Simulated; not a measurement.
## Property card for CdS

CdS:
```
CdS
1.0
    0.00000     2.96331     2.96331
    2.96331     0.00000     2.96331
    2.96331     2.96331     0.00000
S Cd
1 1
Direct
  0.75000   0.75000   0.75000
  0.00000   0.00000   0.00000
```

Space group F-43m (No. 216), zinc blende; conventional cell a = b = c = 5.927 Å, α = β = γ = 90.00°.

Method: PBE (plane waves, PAW). The cell and atoms are relaxed at this level. Other levels are named where they apply.

### Cell and energy

- Volume per atom: 26.02 Å³
- Density: 4.61 g/cm³
- Formation energy from the elements (no fitted shifts): -0.66 eV/atom

### Electronic structure

- Band gap: 1.04 eV (direct)
- Valence-band maximum: at Γ
- Conduction-band minimum: at Γ
- Electron effective mass: 0.12 mₑ (isotropic)
- Electron effective mass with spin–orbit coupling: 0.12 mₑ (isotropic)
- Hole effective mass, band 1 of 3 at the edge: 0.82 along [100], 3.5 along [110], 1.7 along [111] (mₑ)
- Hole effective mass, band 2 of 3 at the edge: 0.82 along [100], 0.82 along [110], 1.7 along [111] (mₑ)
- Hole effective mass, band 3 of 3 at the edge: 0.13 along [100], 0.11 along [110], 0.11 along [111] (mₑ)
- HSE06 gap on the PBE cell: 2.04 eV
- Gap with spin–orbit coupling: 1.02 eV

### Mechanics

* **Bulk modulus (Birch–Murnaghan fit)**: 53.4 GPa
* **Pressure derivative B′**: 4.6
* **Elastic constants (relaxed ions, GPa)**: C11 = 66.6, C12 = 46.9, C44 = 25.8
* **Mechanical stability**: stable (all eigenvalues of C positive)
* **Hill bulk and shear moduli**: 53.4 and 17.5 GPa
* **Young's modulus**: 47.4 GPa
* **Poisson's ratio**: 0.35
* **Debye temperature from the elastic constants**: 220 K
* **Piezoelectric stress constants (proper, relaxed ions, C/m²)**: e14 = e25 = e36 = -0.18

### Dielectric response

- Electronic dielectric constant ε∞ (DFPT): 6.24
- Static dielectric constant ε0 (ions relaxed, cell fixed): 10.3
- Born charges (a third of the trace): S -2.23, Cd +2.23 e
- Largest static χ(2) component: 58 pm/V

### Phonons

- Highest zone-centre frequency (without LO–TO term) = 216 cm⁻¹
- Zone-centre stability = no imaginary mode at Γ
- Dynamical stability on the path = stable (no imaginary branch)
- Zero-point energy = 30.7 meV/atom
- Vibrational entropy at 300 K = 37.2 J/(K·mol of atoms)

### Charges

- Bader charges: S -0.86, Cd +0.86 e

Measured values beside these (the calculation is for a static lattice, so differences also hold thermal and zero-point effects unless the basis says static lattice):

| quantity | measured | PBE | basis and source |
|---|---|---|---|
| gap (eV) | 2.48 | 1.04 (1.02 with spin–orbit coupling); HSE06 2.04 | 0 K or low temperature; 4 K; as given in arXiv:1206.3780 |
| a (Å) | 5.832 | 5.927 | room temperature; as given in arXiv:1206.3780 |

The cell was relaxed with PBE under the symmetry of its start. Signs of piezoelectric constants follow the polarity of the cell as given. The references are the lowest solids computed at this level, not always the standard phases. Spin–orbit coupling is left out wherever it is not named.

Potentials: the later of the program's two PAW sets.
